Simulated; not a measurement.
**Question.** SrTiO$_{3}$ (cubic perovskite, space group No. 221) is relaxed with DFT-PBE with PAW potentials. What lattice parameters of the conventional cell result?

**Answer.** a = 3.936 Å.

**Question.** Is it a metal or does it have a gap at this level?

**Answer.** A gap of 1.84 eV, indirect.

Measured, for comparison: gap (eV) 3.59 [indirect; static lattice; as given in Anna Miglio, Véronique Brousseau-Couture, Emile Godbout et al., npj Computational Materials (2020), arXiv:2011.12765] against 1.84 (no spin–orbit coupling); a (Å) 3.890 [0 K or low temperature; 0 K; as given in D. I. Bilc, R. Orlando, R. Shaltaf et al., Physical Review B (2008), arXiv:0805.0753] against 3.936. The calculation is for a static lattice.

Space group Pm-3m (cubic perovskite). Symmetry was held in the PBE relaxation. The run is not spin-polarised. Spin–orbit coupling is left out wherever it is not named.

Potentials: the later of the program's two PAW sets.
